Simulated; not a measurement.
fcc Ni

Method: r²SCAN (plane waves, PAW).

Numerical settings: plane-wave cutoff 500 eV, 36×36×36 k mesh, Fermi–Dirac smearing 0.1 eV, spin-polarised with parallel moments, scalar-relativistic PAW data made under PBE.

Cell: relaxed at this level.

| Quantity | Value |
|---|---|
| equilibrium volume per atom | 10.53 Å³/atom |
| lattice constant a | 3.479 Å |

Measured, for comparison: equilibrium volume per atom 10.79 Å³/atom, lattice constant a 3.508 Å (static lattice: zero-point anharmonic expansion removed; as tabulated in Mejia-Rodriguez and Trickey (2018), arXiv:1807.09216). Computed (rounded) less measured: equilibrium volume per atom -2.4 %, lattice constant a -0.8 %.

Note: the magnetic order was assumed, not searched for or taken from measurement.

Computed values are for the static lattice.

Cost on a shared machine: about 5 core-minutes (a rough figure).
